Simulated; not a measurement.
**CHBN (sextet): one geometry, many settings**

What do other methods and options give for CHBN (sextet) at this geometry, and how long do they take?

Program: an electronic-structure code, Gaussian basis. Level of theory: the settings change from run to run. These are calculated values, not measurements.

19 further runs of the same task are left out: 7 that didn't finish, 12 set aside as unsound or not needed.

## (1) The geometry

The geometry is a PBE0/def2-TZVP stationary point (not a proven minimum) of the parent state, kept for this charge and spin.

4 atoms, charge 0, spin multiplicity 6.

Atoms are counted from 1 here; the program's logs count them from 0.

Bond lengths: B1–N2 1.277 Å, B1–H4 1.169 Å, N2–C3 1.253 Å. Angles: N2–B1–H4 180.0°, B1–N2–C3 180.0°.

## (2) CCSD on UHF/6-31G

in.yaml

```yaml
crystal:
  periodic: [false, false, false]
  atoms:
    - {symbol: B, position_ang: [0.000000, 0.000000, 0.659600]}
    - {symbol: N, position_ang: [0.000000, 0.000000, -0.617700]}
    - {symbol: C, position_ang: [0.000000, 0.000000, -1.870800]}
    - {symbol: H, position_ang: [0.000000, 0.000000, 1.828900]}
basis:
  gaussian: {orbitals: 6-31G}
magnetization: {spin_polarized: true, initial_magnetization: 5}
correlation: {method: ccsd, electrons: outside_noble_gas}
output: {forces: true}
```

The run is started by

```
$ dft run in.yaml --threads 1 --pin off --events-out ev --progress --plain --max-ram 2393MiB
```

The program printed, cut to the lines that bear on the results:

```text
Functional definition: HF
  name "HF"
  cite "Fock, Z. Phys. 61, 126 (1930) doi:10.1007/BF01340294"
  parent pbe
[...]
417 factors; integrals over basis functions are off by at most 1.9e-4 eV
[...]
mean field -3187.15443182 eV, -117.1257650386 hartree, gradient 2.2e-6 eV, S^2 8.781227; 13 other end points of the search recorded, 0 dependent functions left out
determinant -3187.15443182 eV, -117.1257650386 hartree, with singles and doubles -3191.51069640 eV, -117.2858548089 hartree
determinant -3186.60577944 eV, -117.1056024354 hartree, with singles and doubles -3190.75480340 eV, -117.2580762538 hartree
determinant -3183.92861761 eV, -117.0072185529 hartree, with singles and doubles -3188.57561598 eV, -117.1779925932 hartree
determinant -3183.61081421 eV, -116.9955394933 hartree, with singles and doubles -3188.65926116 eV, -117.1810664968 hartree
3 core orbitals not correlated: weight in the atoms' cores, before any rotation towards them, 1.000 or more for the frozen orbitals, at most 0.000 for the correlated occupied ones
reference -3187.15443182 eV, -117.1257650386 hartree; 9, 4 occupied and 17, 22 virtual orbitals, 417 factors
second order -3.48965954 eV of doubles, -0.00000000 eV of singles
cycle   1  -4.35943808 eV  change   -3.2e-3 eV  update   8.2e-3
[...]
cycle  16  -4.40510524 eV  change    5.6e-7 eV  update   3.5e-7
[...]
Total energy: -3191.55953706 eV, -117.2876496702 hartree
Atom 0 at     0.000000     0.000000     0.659600 Å, force     0.000000    -0.000000     9.376868 eV/Å
Atom 1 at     0.000000     0.000000    -0.617700 Å, force    -0.000000     0.000000     2.367297 eV/Å
Atom 2 at     0.000000     0.000000    -1.870800 Å, force     0.000000     0.000000   -11.937205 eV/Å
Atom 3 at     0.000000     0.000000     1.828900 Å, force    -0.000000    -0.000000     0.193040 eV/Å
Dipole moment:    -0.000000    -0.000000    -0.388543 e Å
```

It took 6 s on 1 thread of AMD EPYC, shared host.

From the report: ⟨S²⟩ of the determinant 8.781 (pure sextet: 8.75); correlation -4.4051 eV; T1 0.019; largest double amplitude 0.27.

## (3) FCI/STO-3G

Edit in.yaml of step 2 so:

```diff
@@ -8,5 +8,6 @@
 basis:
-  gaussian: {orbitals: 6-31G}
-magnetization: {spin_polarized: true, initial_magnetization: 5}
-correlation: {method: ccsd, electrons: outside_noble_gas}
+  gaussian: {orbitals: STO-3G}
+magnetization: {spin_polarized: false, initial_magnetization: 5}
+correlation: {method: fci, electrons: outside_noble_gas}
+accuracy: high
 output: {forces: true}
```

The command is unchanged.

The program printed, cut to the lines that bear on the results:

```text
Functional definition: HF
  name "HF"
  cite "Fock, Z. Phys. 61, 126 (1930) doi:10.1007/BF01340294"
  parent pbe
[...]
271 factors; integrals over basis functions are off by at most 3.0e-8 eV
[...]
mean field -3146.26254838 eV, -115.6230160395 hartree, gradient 2.0e-8 eV, S^2 8.750000; 9 other end points of the search recorded, 0 dependent functions left out
[...]
determinant -3146.26254838 eV, -115.6230160395 hartree, with singles and doubles -3148.89352233 eV, -115.7197025488 hartree
determinant -3145.63326700 eV, -115.5998903753 hartree, with singles and doubles -3147.83376811 eV, -115.6807572997 hartree
3 core orbitals not correlated: weight in the atoms' cores, before any rotation towards them, 1.000 or more for the frozen orbitals, at most 0.000 for the correlated occupied ones
reference -3146.26254838 eV, -115.6230160395 hartree; 9, 4 occupied and 4, 9 virtual orbitals, 271 factors
state -3149.40973405 eV, -115.7386729798 hartree
[...]
Total energy: -3149.40973405 eV, -115.7386729798 hartree
Atom 0 at     0.000000     0.000000     0.659600 Å, force    -0.000000    -0.000000    11.280144 eV/Å
Atom 1 at     0.000000     0.000000    -0.617700 Å, force    -0.000000     0.000000     5.862687 eV/Å
Atom 2 at     0.000000     0.000000    -1.870800 Å, force     0.000000    -0.000000   -16.746157 eV/Å
Atom 3 at     0.000000     0.000000     1.828900 Å, force     0.000000    -0.000000    -0.396675 eV/Å
Dipole moment:     0.000000    -0.000000    -0.482206 e Å
```

Wall time 4.2 s (1 thread of AMD EPYC, shared host).

From the report: 128,175 determinants, symmetry A2.

## (4) CCSD(T) on ROHF/cc-pVDZ

Edit in.yaml of step 3 so:

```diff
@@ -8,6 +8,7 @@
 basis:
-  gaussian: {orbitals: STO-3G}
+  gaussian: {orbitals: cc-pVDZ}
 magnetization: {spin_polarized: false, initial_magnetization: 5}
-correlation: {method: fci, electrons: outside_noble_gas}
+correlation: {method: ccsd_t, electrons: outside_noble_gas, diis_vectors: 12}
 accuracy: high
+scf: {lower_state_search: light}
 output: {forces: true}
```

Launched as before.

The program printed, cut to the lines that bear on the results:

```text
Functional definition: HF
  name "HF"
  cite "Fock, Z. Phys. 61, 126 (1930) doi:10.1007/BF01340294"
  parent pbe
[...]
930 factors; integrals over basis functions are off by at most 3.1e-9 eV
[...]
mean field -3188.31360720 eV, -117.1683639482 hartree, gradient 9.2e-9 eV, S^2 8.750000; 16 other end points of the search recorded, 0 dependent functions left out
[...]
determinant -3188.31360720 eV, -117.1683639482 hartree, with singles and doubles -3195.76747373 eV, -117.4422884906 hartree
determinant -3187.77881526 eV, -117.1487107067 hartree, with singles and doubles -3195.13399490 eV, -117.4190085731 hartree
determinant -3185.41349682 eV, -117.0617868574 hartree, with singles and doubles -3193.10097101 eV, -117.3442963230 hartree
determinant -3184.07999901 eV, -117.0127817167 hartree, with singles and doubles -3191.74053440 eV, -117.2943011998 hartree
[...]
3 core orbitals not correlated: weight in the atoms' cores, before any rotation towards them, 1.000 or more for the frozen orbitals, at most 0.000 for the correlated occupied ones
reference -3188.31360720 eV, -117.1683639482 hartree; 9, 4 occupied and 35, 40 virtual orbitals, 930 factors
second order -6.30114878 eV of doubles, -0.17128329 eV of singles
cycle   1  -7.45562229 eV  change   -1.8e-3 eV  update   4.4e-3
[...]
cycle  23  -7.46642221 eV  change  -3.0e-10 eV  update  6.9e-10
perturbative correction -0.22891179 eV, -0.0084123533 hartree
[...]
Total energy: -3196.00894120 eV, -117.4511622566 hartree
Atom 0 at     0.000000     0.000000     0.659600 Å, force    -0.000000    -0.000000     8.905272 eV/Å
Atom 1 at     0.000000     0.000000    -0.617700 Å, force     0.000000     0.000000     1.496622 eV/Å
Atom 2 at     0.000000     0.000000    -1.870800 Å, force    -0.000000    -0.000000   -10.706216 eV/Å
Atom 3 at     0.000000     0.000000     1.828900 Å, force     0.000000     0.000000     0.304322 eV/Å
Dipole moment:     0.000000     0.000000    -0.382144 e Å
```

It took 42 s on 1 thread of AMD EPYC, shared host; peak memory 0.28 GiB.

From the report: correlation -7.6953 eV; T1 0.029; largest double amplitude 0.12.

## (5) BCCD on UHF/cc-pVDZ

in.yaml

```yaml
crystal:
  periodic: [false, false, false]
  atoms:
    - {symbol: B, position_ang: [0.000000, 0.000000, 0.659600]}
    - {symbol: N, position_ang: [0.000000, 0.000000, -0.617700]}
    - {symbol: C, position_ang: [0.000000, 0.000000, -1.870800]}
    - {symbol: H, position_ang: [0.000000, 0.000000, 1.828900]}
basis:
  gaussian: {orbitals: cc-pVDZ}
magnetization: {spin_polarized: true, initial_magnetization: 5}
correlation: {method: bccd, electrons: outside_noble_gas}
```

The command is unchanged.

The program printed, cut to the lines that bear on the results:

```text
Functional definition: HF
  name "HF"
  cite "Fock, Z. Phys. 61, 126 (1930) doi:10.1007/BF01340294"
  parent pbe
[...]
448 factors; integrals over basis functions are off by at most 1.3e-3 eV
[...]
mean field -3188.60469096 eV, -117.1790610788 hartree, gradient 1.4e-6 eV, S^2 8.784834; 13 other end points of the search recorded, 0 dependent functions left out
determinant -3188.60469096 eV, -117.1790610788 hartree, with singles and doubles -3195.77498053 eV, -117.4425643606 hartree
determinant -3188.04404159 eV, -117.1584575947 hartree, with singles and doubles -3195.14182511 eV, -117.4192963280 hartree
determinant -3185.66436894 eV, -117.0710062377 hartree, with singles and doubles -3193.10896067 eV, -117.3445899375 hartree
determinant -3184.94088660 eV, -117.0444187521 hartree, with singles and doubles -3192.63503225 eV, -117.3271733895 hartree
3 core orbitals not correlated: weight in the atoms' cores, before any rotation towards them, 1.000 or more for the frozen orbitals, at most 0.000 for the correlated occupied ones
reference -3188.60469096 eV, -117.1790610788 hartree; 9, 4 occupied and 35, 40 virtual orbitals, 448 factors
second order -6.17751718 eV of doubles, -0.00000000 eV of singles
cycle   1  -7.16032408 eV  change    1.0e-2 eV  update   8.6e-3
[...]
cycle  11  -7.17116722 eV  change    2.7e-6 eV  update   5.1e-6
Total energy: -3195.77585818 eV, -117.4425966135 hartree
```

Run time: 12 s. Hardware: 1 thread of AMD EPYC, shared host.

From the report: ⟨S²⟩ of the determinant 8.785 (pure sextet: 8.75); correlation -7.1712 eV; largest double amplitude 0.12.

## (6) CCSD on UHF/cc-pVDZ

Edit in.yaml of step 5 so:

```diff
@@ -10,2 +10,4 @@
 magnetization: {spin_polarized: true, initial_magnetization: 5}
-correlation: {method: bccd, electrons: outside_noble_gas}
+correlation: {method: ccsd, electrons: outside_noble_gas}
+accuracy: high
+output: {forces: true}
```

Launched as before.

The program printed, cut to the lines that bear on the results:

```text
Functional definition: HF
  name "HF"
  cite "Fock, Z. Phys. 61, 126 (1930) doi:10.1007/BF01340294"
  parent pbe
[...]
930 factors; integrals over basis functions are off by at most 3.1e-9 eV
[...]
mean field -3188.60475106 eV, -117.1790632875 hartree, gradient 1.4e-8 eV, S^2 8.784834; 13 other end points of the search recorded, 0 dependent functions left out
determinant -3188.60475106 eV, -117.1790632875 hartree, with singles and doubles -3195.77502882 eV, -117.4425661350 hartree
determinant -3188.04410831 eV, -117.1584600463 hartree, with singles and doubles -3195.14187687 eV, -117.4192982298 hartree
determinant -3185.66441963 eV, -117.0710081005 hartree, with singles and doubles -3193.10900019 eV, -117.3445913901 hartree
determinant -3184.94094597 eV, -117.0444209341 hartree, with singles and doubles -3192.63507900 eV, -117.3271751073 hartree
3 core orbitals not correlated: weight in the atoms' cores, before any rotation towards them, 1.000 or more for the frozen orbitals, at most 0.000 for the correlated occupied ones
reference -3188.60475106 eV, -117.1790632875 hartree; 9, 4 occupied and 35, 40 virtual orbitals, 930 factors
second order -6.17751727 eV of doubles, -0.00000000 eV of singles
cycle   1  -7.17156332 eV  change   -1.3e-3 eV  update   4.1e-3
[...]
cycle  26  -7.18080766 eV  change  -4.3e-10 eV  update  3.4e-10
[...]
Total energy: -3195.78555872 eV, -117.4429531018 hartree
Atom 0 at     0.000000     0.000000     0.659600 Å, force    -0.000000    -0.000000     8.813002 eV/Å
Atom 1 at     0.000000     0.000000    -0.617700 Å, force     0.000000     0.000000     1.572141 eV/Å
Atom 2 at     0.000000     0.000000    -1.870800 Å, force    -0.000000    -0.000000   -10.650044 eV/Å
Atom 3 at     0.000000     0.000000     1.828900 Å, force     0.000000     0.000000     0.264901 eV/Å
Dipole moment:     0.000000     0.000000    -0.361254 e Å
```

Run time: 30 s. Hardware: 1 thread of AMD EPYC, shared host.

From the report: ⟨S²⟩ of the determinant 8.785 (pure sextet: 8.75); correlation -7.1808 eV; T1 0.019; largest double amplitude 0.12.

## (7) All runs side by side

```csv
level,correlated,functions,energy (eV),time
CCSD on UHF/6-31G,outside noble gas,29,-3191.5595,6 s
FCI/STO-3G,outside noble gas,16,-3149.4097,4.2 s
CCSD(T) on ROHF/cc-pVDZ,outside noble gas,47,-3196.0089,42 s
BCCD on UHF/cc-pVDZ,outside noble gas,47,-3195.7759,12 s
CCSD on UHF/cc-pVDZ,outside noble gas,47,-3195.7856,30 s
```

## (8) Summary of results

```
quantity                          value
    runs                              5
quickest              FCI/STO-3G, 4.2 s
 slowest  CCSD(T) on ROHF/cc-pVDZ, 42 s
```

What this shows: Total energies in different bases, with other cores or another treatment of relativity can't be set against each other. CCSD(T) on ROHF/cc-pVDZ took 10 times as long as FCI/STO-3G; the jobs differ in more than the method.
